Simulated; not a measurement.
# NH− (doublet): CAM-B3LYP, wB97M-V over a scan of the distance N1–H2, 6-31++G**

How well do these functionals follow the top wave-function level for NH− (doublet) over a scan of the distance N1–H2?

Program: an electronic-structure code, Gaussian basis. Level of theory: 6-31++G**, all electrons in the functionals. These are calculated values, not measurements.

Plan: CAM-B3LYP, wB97M-V, at 0.811 Å; 0.947 Å; 1.037 Å; 1.118 Å; 1.247 Å; 1.435 Å; 1.626 Å; 1.958 Å; 2.274 Å; 2.755 Å; 3.525 Å.

24 further runs of the same task are left out: 18 that didn't finish, 6 set aside as unsound or not needed.

### 1 The geometry

The geometry derives from a PBE0/def2-TZVPD stationary point (not a proven minimum). One bond is set to the value named and the two fragments are kept rigid.

2 atoms, charge -1, spin multiplicity 2.

Atoms are counted from 1 here; the program's logs count them from 0.

Bond lengths: N1–H2 1.037 Å.

No dispersion term is added; wB97M-V holds VV10 nonlocal correlation.

The geometry shown and the zero of energy belong to the point 1.037 Å. The yardstick, FCI, and other wave-function levels (R restricted, U unrestricted, valence and pair active spaces) come from earlier runs.

### 2 CAM-B3LYP, 0.811 Å

in.yaml

```yaml
crystal:
  periodic: [false, false, false]
  atoms:
    - {symbol: N, position_ang: [0.000000, 0.000000, 0.000000]}
    - {symbol: H, position_ang: [0.000000, 0.000000, 0.811000]}
basis:
  gaussian: {orbitals: "6-31++G**"}
total_charge: -1
magnetization: {spin_polarized: true, initial_magnetization: 1}
hamiltonian: {xc: {name: CAM-B3LYP}}
```

Started as:

```console
> dft run in.yaml --threads 1 --pin off --events-out ev --progress --plain --max-ram 2393MiB
```

Standard output:

```text
Functional definition: CAM-B3LYP
  name "CAM-B3LYP"
  cite "Yanai, Tew & Handy, Chem. Phys. Lett. 393, 51 (2004) doi:10.1016/j.cplett.2004.06.011"
  cite "Iikura, Tsuneda, Yanai & Hirao, J. Chem. Phys. 115, 3540 (2001) doi:10.1063/1.1383587"
  cite "Becke, Phys. Rev. A 38, 3098 (1988) doi:10.1103/PhysRevA.38.3098"
  cite "Lee, Yang & Parr, Phys. Rev. B 37, 785 (1988) doi:10.1103/PhysRevB.37.785"
  cite "Vosko, Wilk & Nusair, Can. J. Phys. 58, 1200 (1980) doi:10.1139/p80-159"
  parameter alpha = 0.19
  parameter beta = 0.46
  parameter omega = 0.33/bohr
  parameter ac = 0.81
  # Exact exchange under (alpha + beta erf(omega r))/r, Becke's under what is left of 1/r.
  exchange = (1 - alpha - beta)*b88_x + beta*b88_x_sr(omega) + alpha*exact_x + beta*exact_x_lr(omega)
  correlation = (1 - ac)*vwn5_c + ac*lyp_c
262 factors; their error is unknown
70 factors; integrals over basis functions are off by at most 4.1e-5 eV
mean field evaluation 1: about -1500.3097 eV, gradient 8.5e0 eV
mean field evaluation 2: about -1500.3032 eV, gradient 9.7e0 eV
mean field evaluation 4: about -1500.7165 eV, gradient 1.9e-1 eV
mean field evaluation 8: about -1500.7181 eV, gradient 2.7e-2 eV
mean field evaluation 16: about -1500.7181 eV, gradient 6.5e-6 eV
mean field -1500.71806829 eV, -55.1503717865 hartree, gradient 6.5e-6 eV, S^2 0.755516; 2 other end points of the search recorded, 0 dependent functions left out
reference -1500.71814618 eV, -55.1503746488 hartree; 5, 4 occupied and 20, 21 virtual orbitals, 262 factors
Total energy: -1500.71814618 eV, -55.1503746488 hartree
```

It took 0.45 s on 1 thread of Arm Neoverse V1, shared host.

From the report: ⟨S²⟩ of the determinant 0.756 (pure doublet: 0.75).

### 3 CAM-B3LYP, 0.947 Å

in.yaml, as its differences from that of step 2:

```diff
@@ -4,3 +4,3 @@
     - {symbol: N, position_ang: [0.000000, 0.000000, 0.000000]}
-    - {symbol: H, position_ang: [0.000000, 0.000000, 0.811000]}
+    - {symbol: H, position_ang: [0.000000, 0.000000, 0.947000]}
 basis:
```

The command is unchanged.

Standard output (excerpt; [...] marks lines left out):

```text
Functional definition: CAM-B3LYP
  name "CAM-B3LYP"
  cite "Yanai, Tew & Handy, Chem. Phys. Lett. 393, 51 (2004) doi:10.1016/j.cplett.2004.06.011"
  cite "Iikura, Tsuneda, Yanai & Hirao, J. Chem. Phys. 115, 3540 (2001) doi:10.1063/1.1383587"
  cite "Becke, Phys. Rev. A 38, 3098 (1988) doi:10.1103/PhysRevA.38.3098"
  cite "Lee, Yang & Parr, Phys. Rev. B 37, 785 (1988) doi:10.1103/PhysRevB.37.785"
  cite "Vosko, Wilk & Nusair, Can. J. Phys. 58, 1200 (1980) doi:10.1139/p80-159"
[...]
  # Exact exchange under (alpha + beta erf(omega r))/r, Becke's under what is left of 1/r.
[...]
262 factors; their error is unknown
70 factors; integrals over basis functions are off by at most 4.1e-5 eV
[...]
mean field -1502.23414024 eV, -55.2060864028 hartree, gradient 7.9e-5 eV, S^2 0.755631; 1 other end points of the search recorded, 0 dependent functions left out
reference -1502.23422027 eV, -55.2060893441 hartree; 5, 4 occupied and 20, 21 virtual orbitals, 262 factors
Total energy: -1502.23422027 eV, -55.2060893441 hartree
```

Wall time 0.42 s (1 thread of Arm Neoverse V1, shared host).

From the report: ⟨S²⟩ of the determinant 0.756 (pure doublet: 0.75).

### 4 CAM-B3LYP, 1.037 Å

in.yaml, as its differences from that of step 3:

```diff
@@ -4,3 +4,3 @@
     - {symbol: N, position_ang: [0.000000, 0.000000, 0.000000]}
-    - {symbol: H, position_ang: [0.000000, 0.000000, 0.947000]}
+    - {symbol: H, position_ang: [0.000000, 0.000000, 1.036583]}
 basis:
```

Launched as before.

Standard output (excerpt; [...] marks lines left out):

```text
Functional definition: CAM-B3LYP
  name "CAM-B3LYP"
  cite "Yanai, Tew & Handy, Chem. Phys. Lett. 393, 51 (2004) doi:10.1016/j.cplett.2004.06.011"
  cite "Iikura, Tsuneda, Yanai & Hirao, J. Chem. Phys. 115, 3540 (2001) doi:10.1063/1.1383587"
  cite "Becke, Phys. Rev. A 38, 3098 (1988) doi:10.1103/PhysRevA.38.3098"
  cite "Lee, Yang & Parr, Phys. Rev. B 37, 785 (1988) doi:10.1103/PhysRevB.37.785"
  cite "Vosko, Wilk & Nusair, Can. J. Phys. 58, 1200 (1980) doi:10.1139/p80-159"
[...]
  # Exact exchange under (alpha + beta erf(omega r))/r, Becke's under what is left of 1/r.
[...]
262 factors; their error is unknown
70 factors; integrals over basis functions are off by at most 4.1e-5 eV
[...]
mean field -1502.44623780 eV, -55.2138808444 hartree, gradient 3.1e-5 eV, S^2 0.755808; 1 other end points of the search recorded, 0 dependent functions left out
reference -1502.44631900 eV, -55.2138838287 hartree; 5, 4 occupied and 20, 21 virtual orbitals, 262 factors
Total energy: -1502.44631900 eV, -55.2138838287 hartree
```

Wall time 0.48 s (1 thread of Arm Neoverse V1, shared host).

From the report: ⟨S²⟩ of the determinant 0.756 (pure doublet: 0.75).

### 5 CAM-B3LYP, 1.118 Å

in.yaml, as its differences from that of step 4:

```diff
@@ -4,3 +4,3 @@
     - {symbol: N, position_ang: [0.000000, 0.000000, 0.000000]}
-    - {symbol: H, position_ang: [0.000000, 0.000000, 1.036583]}
+    - {symbol: H, position_ang: [0.000000, 0.000000, 1.118000]}
 basis:
```

Launched as before.

Standard output (excerpt; [...] marks lines left out):

```text
Functional definition: CAM-B3LYP
  name "CAM-B3LYP"
  cite "Yanai, Tew & Handy, Chem. Phys. Lett. 393, 51 (2004) doi:10.1016/j.cplett.2004.06.011"
  cite "Iikura, Tsuneda, Yanai & Hirao, J. Chem. Phys. 115, 3540 (2001) doi:10.1063/1.1383587"
  cite "Becke, Phys. Rev. A 38, 3098 (1988) doi:10.1103/PhysRevA.38.3098"
  cite "Lee, Yang & Parr, Phys. Rev. B 37, 785 (1988) doi:10.1103/PhysRevB.37.785"
  cite "Vosko, Wilk & Nusair, Can. J. Phys. 58, 1200 (1980) doi:10.1139/p80-159"
[...]
  # Exact exchange under (alpha + beta erf(omega r))/r, Becke's under what is left of 1/r.
[...]
262 factors; their error is unknown
70 factors; integrals over basis functions are off by at most 4.1e-5 eV
[...]
mean field -1502.36608961 eV, -55.2109354528 hartree, gradient 4.9e-5 eV, S^2 0.756094; 1 other end points of the search recorded, 0 dependent functions left out
reference -1502.36617095 eV, -55.2109384419 hartree; 5, 4 occupied and 20, 21 virtual orbitals, 262 factors
Total energy: -1502.36617095 eV, -55.2109384419 hartree
```

It took 0.45 s on 1 thread of Arm Neoverse V1, shared host.

From the report: ⟨S²⟩ of the determinant 0.756 (pure doublet: 0.75).

From 1.037 Å: +0.080 eV.

### 6 CAM-B3LYP, 1.247 Å

in.yaml, as its differences from that of step 5:

```diff
@@ -4,3 +4,3 @@
     - {symbol: N, position_ang: [0.000000, 0.000000, 0.000000]}
-    - {symbol: H, position_ang: [0.000000, 0.000000, 1.118000]}
+    - {symbol: H, position_ang: [0.000000, 0.000000, 1.247000]}
 basis:
```

Same command.

Standard output (excerpt; [...] marks lines left out):

```text
Functional definition: CAM-B3LYP
  name "CAM-B3LYP"
  cite "Yanai, Tew & Handy, Chem. Phys. Lett. 393, 51 (2004) doi:10.1016/j.cplett.2004.06.011"
  cite "Iikura, Tsuneda, Yanai & Hirao, J. Chem. Phys. 115, 3540 (2001) doi:10.1063/1.1383587"
  cite "Becke, Phys. Rev. A 38, 3098 (1988) doi:10.1103/PhysRevA.38.3098"
  cite "Lee, Yang & Parr, Phys. Rev. B 37, 785 (1988) doi:10.1103/PhysRevB.37.785"
  cite "Vosko, Wilk & Nusair, Can. J. Phys. 58, 1200 (1980) doi:10.1139/p80-159"
[...]
  # Exact exchange under (alpha + beta erf(omega r))/r, Becke's under what is left of 1/r.
[...]
262 factors; their error is unknown
70 factors; integrals over basis functions are off by at most 4.1e-5 eV
[...]
mean field -1501.97271093 eV, -55.1964790529 hartree, gradient 7.4e-6 eV, S^2 0.757087; 1 other end points of the search recorded, 0 dependent functions left out
reference -1501.97279376 eV, -55.1964820968 hartree; 5, 4 occupied and 20, 21 virtual orbitals, 262 factors
Total energy: -1501.97279376 eV, -55.1964820968 hartree
```

It took 0.45 s on 1 thread of Arm Neoverse V1, shared host.

From the report: ⟨S²⟩ of the determinant 0.757 (pure doublet: 0.75).

From 1.037 Å: +0.474 eV.

### 7 CAM-B3LYP, 1.435 Å

in.yaml, as its differences from that of step 6:

```diff
@@ -4,3 +4,3 @@
     - {symbol: N, position_ang: [0.000000, 0.000000, 0.000000]}
-    - {symbol: H, position_ang: [0.000000, 0.000000, 1.247000]}
+    - {symbol: H, position_ang: [0.000000, 0.000000, 1.435000]}
 basis:
```

Launched as before.

Standard output (excerpt; [...] marks lines left out):

```text
Functional definition: CAM-B3LYP
  name "CAM-B3LYP"
  cite "Yanai, Tew & Handy, Chem. Phys. Lett. 393, 51 (2004) doi:10.1016/j.cplett.2004.06.011"
  cite "Iikura, Tsuneda, Yanai & Hirao, J. Chem. Phys. 115, 3540 (2001) doi:10.1063/1.1383587"
  cite "Becke, Phys. Rev. A 38, 3098 (1988) doi:10.1103/PhysRevA.38.3098"
  cite "Lee, Yang & Parr, Phys. Rev. B 37, 785 (1988) doi:10.1103/PhysRevB.37.785"
  cite "Vosko, Wilk & Nusair, Can. J. Phys. 58, 1200 (1980) doi:10.1139/p80-159"
[...]
  # Exact exchange under (alpha + beta erf(omega r))/r, Becke's under what is left of 1/r.
[...]
262 factors; their error is unknown
70 factors; integrals over basis functions are off by at most 4.1e-5 eV
[...]
mean field -1501.20180388 eV, -55.1681487413 hartree, gradient 3.0e-5 eV, S^2 0.762630; 1 other end points of the search recorded, 0 dependent functions left out
reference -1501.20188671 eV, -55.1681517853 hartree; 5, 4 occupied and 20, 21 virtual orbitals, 262 factors
Total energy: -1501.20188671 eV, -55.1681517853 hartree
```

Wall time 0.57 s (1 thread of Arm Neoverse V1, shared host).

From the report: ⟨S²⟩ of the determinant 0.763 (pure doublet: 0.75).

From 1.037 Å: +1.244 eV.

### 8 CAM-B3LYP, 1.626 Å

in.yaml, as its differences from that of step 7:

```diff
@@ -4,3 +4,3 @@
     - {symbol: N, position_ang: [0.000000, 0.000000, 0.000000]}
-    - {symbol: H, position_ang: [0.000000, 0.000000, 1.435000]}
+    - {symbol: H, position_ang: [0.000000, 0.000000, 1.626000]}
 basis:
```

Same command.

Standard output (excerpt; [...] marks lines left out):

```text
Functional definition: CAM-B3LYP
  name "CAM-B3LYP"
  cite "Yanai, Tew & Handy, Chem. Phys. Lett. 393, 51 (2004) doi:10.1016/j.cplett.2004.06.011"
  cite "Iikura, Tsuneda, Yanai & Hirao, J. Chem. Phys. 115, 3540 (2001) doi:10.1063/1.1383587"
  cite "Becke, Phys. Rev. A 38, 3098 (1988) doi:10.1103/PhysRevA.38.3098"
  cite "Lee, Yang & Parr, Phys. Rev. B 37, 785 (1988) doi:10.1103/PhysRevB.37.785"
  cite "Vosko, Wilk & Nusair, Can. J. Phys. 58, 1200 (1980) doi:10.1139/p80-159"
[...]
  # Exact exchange under (alpha + beta erf(omega r))/r, Becke's under what is left of 1/r.
[...]
262 factors; their error is unknown
70 factors; integrals over basis functions are off by at most 4.1e-5 eV
[...]
mean field -1500.44452283 eV, -55.1403191762 hartree, gradient 1.4e-5 eV, S^2 0.798889; 3 other end points of the search recorded, 0 dependent functions left out
reference -1500.44460470 eV, -55.1403221850 hartree; 5, 4 occupied and 20, 21 virtual orbitals, 262 factors
Total energy: -1500.44460470 eV, -55.1403221850 hartree
```

Run time: 0.72 s. Hardware: 1 thread of Arm Neoverse V1, shared host.

From the report: ⟨S²⟩ of the determinant 0.799 (pure doublet: 0.75).

From 1.037 Å: +2.002 eV.

### 9 CAM-B3LYP, 1.958 Å

in.yaml, as its differences from that of step 8:

```diff
@@ -4,3 +4,3 @@
     - {symbol: N, position_ang: [0.000000, 0.000000, 0.000000]}
-    - {symbol: H, position_ang: [0.000000, 0.000000, 1.626000]}
+    - {symbol: H, position_ang: [0.000000, 0.000000, 1.958000]}
 basis:
```

The command is unchanged.

Standard output (excerpt; [...] marks lines left out):

```text
Functional definition: CAM-B3LYP
  name "CAM-B3LYP"
  cite "Yanai, Tew & Handy, Chem. Phys. Lett. 393, 51 (2004) doi:10.1016/j.cplett.2004.06.011"
  cite "Iikura, Tsuneda, Yanai & Hirao, J. Chem. Phys. 115, 3540 (2001) doi:10.1063/1.1383587"
  cite "Becke, Phys. Rev. A 38, 3098 (1988) doi:10.1103/PhysRevA.38.3098"
  cite "Lee, Yang & Parr, Phys. Rev. B 37, 785 (1988) doi:10.1103/PhysRevB.37.785"
  cite "Vosko, Wilk & Nusair, Can. J. Phys. 58, 1200 (1980) doi:10.1139/p80-159"
[...]
  # Exact exchange under (alpha + beta erf(omega r))/r, Becke's under what is left of 1/r.
[...]
262 factors; their error is unknown
70 factors; integrals over basis functions are off by at most 4.1e-5 eV
[...]
mean field -1499.54080609 eV, -55.1071081987 hartree, gradient 9.3e-6 eV, S^2 1.268275; 8 other end points of the search recorded, 0 dependent functions left out
reference -1499.54089202 eV, -55.1071113564 hartree; 5, 4 occupied and 20, 21 virtual orbitals, 262 factors
Total energy: -1499.54089202 eV, -55.1071113564 hartree
```

Wall time 1.6 s (1 thread of Arm Neoverse V1, shared host).

From the report: ⟨S²⟩ of the determinant 1.268 (pure doublet: 0.75). The determinant is far from a pure spin state, so its energy mixes those of several spin states (harmless only where they are near-degenerate, as at dissociation).

From 1.037 Å: +2.905 eV.

### 10 CAM-B3LYP, 2.274 Å

in.yaml, as its differences from that of step 9:

```diff
@@ -4,3 +4,3 @@
     - {symbol: N, position_ang: [0.000000, 0.000000, 0.000000]}
-    - {symbol: H, position_ang: [0.000000, 0.000000, 1.958000]}
+    - {symbol: H, position_ang: [0.000000, 0.000000, 2.274000]}
 basis:
```

Launched as before.

Standard output (excerpt; [...] marks lines left out):

```text
Functional definition: CAM-B3LYP
  name "CAM-B3LYP"
  cite "Yanai, Tew & Handy, Chem. Phys. Lett. 393, 51 (2004) doi:10.1016/j.cplett.2004.06.011"
  cite "Iikura, Tsuneda, Yanai & Hirao, J. Chem. Phys. 115, 3540 (2001) doi:10.1063/1.1383587"
  cite "Becke, Phys. Rev. A 38, 3098 (1988) doi:10.1103/PhysRevA.38.3098"
  cite "Lee, Yang & Parr, Phys. Rev. B 37, 785 (1988) doi:10.1103/PhysRevB.37.785"
  cite "Vosko, Wilk & Nusair, Can. J. Phys. 58, 1200 (1980) doi:10.1139/p80-159"
[...]
  # Exact exchange under (alpha + beta erf(omega r))/r, Becke's under what is left of 1/r.
[...]
262 factors; their error is unknown
70 factors; integrals over basis functions are off by at most 4.1e-5 eV
[...]
mean field -1499.16755180 eV, -55.0933913563 hartree, gradient 7.8e-6 eV, S^2 1.618811; 14 other end points of the search recorded, 0 dependent functions left out
reference -1499.16763618 eV, -55.0933944574 hartree; 5, 4 occupied and 20, 21 virtual orbitals, 262 factors
Total energy: -1499.16763618 eV, -55.0933944574 hartree
```

Wall time 3.1 s (1 thread of Arm Neoverse V1, shared host).

From the report: ⟨S²⟩ of the determinant 1.619 (pure doublet: 0.75). The determinant is far from a pure spin state, so its energy mixes those of several spin states (harmless only where they are near-degenerate, as at dissociation).

From 1.037 Å: +3.279 eV.

### 11 CAM-B3LYP, 2.755 Å

in.yaml, as its differences from that of step 10:

```diff
@@ -4,3 +4,3 @@
     - {symbol: N, position_ang: [0.000000, 0.000000, 0.000000]}
-    - {symbol: H, position_ang: [0.000000, 0.000000, 2.274000]}
+    - {symbol: H, position_ang: [0.000000, 0.000000, 2.755000]}
 basis:
```

Launched as before.

Standard output (excerpt; [...] marks lines left out):

```text
Functional definition: CAM-B3LYP
  name "CAM-B3LYP"
  cite "Yanai, Tew & Handy, Chem. Phys. Lett. 393, 51 (2004) doi:10.1016/j.cplett.2004.06.011"
  cite "Iikura, Tsuneda, Yanai & Hirao, J. Chem. Phys. 115, 3540 (2001) doi:10.1063/1.1383587"
  cite "Becke, Phys. Rev. A 38, 3098 (1988) doi:10.1103/PhysRevA.38.3098"
  cite "Lee, Yang & Parr, Phys. Rev. B 37, 785 (1988) doi:10.1103/PhysRevB.37.785"
  cite "Vosko, Wilk & Nusair, Can. J. Phys. 58, 1200 (1980) doi:10.1139/p80-159"
[...]
  # Exact exchange under (alpha + beta erf(omega r))/r, Becke's under what is left of 1/r.
[...]
262 factors; their error is unknown
70 factors; integrals over basis functions are off by at most 4.1e-5 eV
[...]
mean field -1498.94575854 eV, -55.0852406046 hartree, gradient 1.6e-6 eV, S^2 1.775816; 5 other end points of the search recorded, 0 dependent functions left out
reference -1498.94584626 eV, -55.0852438279 hartree; 5, 4 occupied and 20, 21 virtual orbitals, 262 factors
Total energy: -1498.94584626 eV, -55.0852438279 hartree
```

It took 2 s on 1 thread of Arm Neoverse V1, shared host.

From the report: ⟨S²⟩ of the determinant 1.776 (pure doublet: 0.75). The determinant is far from a pure spin state, so its energy mixes those of several spin states (harmless only where they are near-degenerate, as at dissociation).

From 1.037 Å: +3.500 eV.

### 12 CAM-B3LYP, 3.525 Å

in.yaml, as its differences from that of step 11:

```diff
@@ -4,3 +4,3 @@
     - {symbol: N, position_ang: [0.000000, 0.000000, 0.000000]}
-    - {symbol: H, position_ang: [0.000000, 0.000000, 2.755000]}
+    - {symbol: H, position_ang: [0.000000, 0.000000, 3.525000]}
 basis:
```

Launched as before.

Standard output (excerpt; [...] marks lines left out):

```text
Functional definition: CAM-B3LYP
  name "CAM-B3LYP"
  cite "Yanai, Tew & Handy, Chem. Phys. Lett. 393, 51 (2004) doi:10.1016/j.cplett.2004.06.011"
  cite "Iikura, Tsuneda, Yanai & Hirao, J. Chem. Phys. 115, 3540 (2001) doi:10.1063/1.1383587"
  cite "Becke, Phys. Rev. A 38, 3098 (1988) doi:10.1103/PhysRevA.38.3098"
  cite "Lee, Yang & Parr, Phys. Rev. B 37, 785 (1988) doi:10.1103/PhysRevB.37.785"
  cite "Vosko, Wilk & Nusair, Can. J. Phys. 58, 1200 (1980) doi:10.1139/p80-159"
[...]
  # Exact exchange under (alpha + beta erf(omega r))/r, Becke's under what is left of 1/r.
[...]
262 factors; their error is unknown
70 factors; integrals over basis functions are off by at most 4.2e-5 eV
[...]
mean field -1498.77144389 eV, -55.0788346593 hartree, gradient 4.2e-6 eV, S^2 1.784711; 8 other end points of the search recorded, 0 dependent functions left out
reference -1498.77154149 eV, -55.0788382459 hartree; 5, 4 occupied and 20, 21 virtual orbitals, 262 factors
Total energy: -1498.77154149 eV, -55.0788382459 hartree
```

Run time: 2 s. Hardware: 1 thread of Arm Neoverse V1, shared host.

From the report: ⟨S²⟩ of the determinant 1.785 (pure doublet: 0.75). The determinant is far from a pure spin state, so its energy mixes those of several spin states (harmless only where they are near-degenerate, as at dissociation).

From 1.037 Å: +3.675 eV.

### 13 wB97M-V, 0.811 Å

in.yaml

```yaml
crystal:
  periodic: [false, false, false]
  atoms:
    - {symbol: N, position_ang: [0.000000, 0.000000, 0.000000]}
    - {symbol: H, position_ang: [0.000000, 0.000000, 0.811000]}
basis:
  gaussian: {orbitals: "6-31++G**"}
total_charge: -1
magnetization: {spin_polarized: true, initial_magnetization: 1}
hamiltonian: {xc: {name: wB97M-V}}
output: {forces: true, orbitals: {seedname: orbitals}}
```

Same command.

Standard output (excerpt; [...] marks lines left out):

```text
Functional definition: wB97M-V
  name "wB97M-V"
  cite "Mardirossian & Head-Gordon, J. Chem. Phys. 144, 214110 (2016) doi:10.1063/1.4952647"
  cite "Becke, J. Chem. Phys. 107, 8554 (1997) doi:10.1063/1.475007"
  cite "Vydrov & Van Voorhis, J. Chem. Phys. 133, 244103 (2010) doi:10.1063/1.3521275"
  # Of w^i u^j: cxij and so on, Table III.
[...]
  gx(w, u) = 1 - cx + cx01*u + cx10*w
  gss(w, u) = css00 + css04*u^4 + css10*w + css20*w^2 + css43*w^4*u^3
  gos(w, u) = cos00 + cos10*w + (cos20 + cos21*u)*w^2 + (cos60 + cos61*u)*w^6
[...]
      + integral(e_c_pw_mod_opposite_spin*gos(b97_w_opposite, b97_u_opposite)) + vv10(b, c)
231 factors; integrals over basis functions are off by at most 4.8e-4 eV
58 factors; integrals over basis functions are off by at most 5.8e-5 eV
[...]
mean field -1500.69595205 eV, -55.1495590296 hartree, gradient 6.9e-5 eV, S^2 0.756085; 0 other end points of the search recorded, 0 dependent functions left out
[...]
reference -1500.69598561 eV, -55.1495602629 hartree; 5, 4 occupied and 20, 21 virtual orbitals, 231 factors
Total energy: -1500.69598561 eV, -55.1495602629 hartree
Atom 0 at     0.000000     0.000000     0.000000 Å, force     0.000000    -0.000000   -19.452365 eV/Å
Atom 1 at     0.000000     0.000000     0.811000 Å, force    -0.000000    -0.000000    19.452365 eV/Å
Dipole moment:     0.000000     0.000000     0.480261 e Å
```

It took 1.3 s on 1 thread of Arm Neoverse V1, shared host.

From the report: ⟨S²⟩ of the determinant 0.756 (pure doublet: 0.75).

[end of part 1 of 2]
